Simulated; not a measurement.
Results of LDA (plane waves, PAW) for 1T (CdI2-type) ZrS₂.

Run with plane-wave cutoff 500 eV, 12×12×8 k mesh (along the axes of the cell as run), gaussian smearing 0.02 eV, scalar-relativistic PAW data made under PBE.

Computed at the level's own relaxed cell.

Predict the volume per atom, equilibrium lattice constant a, lattice parameter c and band gap.


- volume per atom = 21.09 Å³/atom
- equilibrium lattice constant a = 3.595 Å
- lattice parameter c = 5.654 Å
- band gap = 0.47 eV (on the SCF k mesh)

Measured, for comparison: band gap 1.7 eV (temperature not stated, no zero-point or thermal correction, fundamental, indirect, our sources range from 1.68 to 1.78; as tabulated in Rybak et al. (2022), arXiv:2210.12074); lattice constant a 3.662 Å (temperature not stated, no zero-point or thermal correction; as tabulated in Björkman (2014), arXiv:1406.2436); lattice parameter c 5.805 Å (temperature not stated, zero-point anharmonic expansion removed (computed with revB86b-DF2); no thermal correction; as tabulated in Björkman (2014), arXiv:1406.2436). Computed (rounded) less measured: lattice constant a -1.8 %, lattice parameter c -2.6 %. A static lattice is as a rule a little smaller and stiffer than an uncorrected measurement, which narrows the difference in the lattice constant a and would widen misses of the other sign.

Spin–orbit coupling is not included.

Computed values are for the static lattice.

The result took very roughly 40 core-seconds.
